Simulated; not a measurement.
Tetradymite Bi2Se3 was calculated with PBEsol (plane waves, PAW).

Run with plane-wave cutoff 520 eV, 10×10×10 k mesh, Fermi–Dirac smearing 0.01 eV, scalar-relativistic PAW data made under PBE.

Cell (measured lattice):

Space group R-3m, hexagonal axes (No. 166); a = 4.1430 Å, b = 4.1430 Å, c = 28.6360 Å, α = 90.00°, β = 90.00°, γ = 120.00°

```tsv
atom	site	symmetry	x	y	z
Bi	6c	3m	0.0000	0.0000	0.4008
Se	3a	-3m	0.0000	0.0000	0.0000
Se	6c	3m	0.0000	0.0000	0.2117
```
(The calculation used a cell of 5 atoms; values per cell refer to that cell.)

Estimate the band gap that the calculation returns.


- band gap = 0.14 eV

Measured, for comparison: band gap 0.3 eV (temperature not stated, not corrected to a static lattice; as tabulated in Park and Ryu (2016), arXiv:1610.06451).

Note: cell and atoms aren't relaxed at this level (largest force component 0.15 eV/Å, pressure -0.3 GPa).

Spin–orbit coupling is not included. In Bi2Se3 it inverts the band edges at Γ and opens a gap between the inverted bands (a topological insulator), so the uninverted gap of 0.14 eV is not of the same kind as the measured one.

The result took around 90 core-seconds (rough).
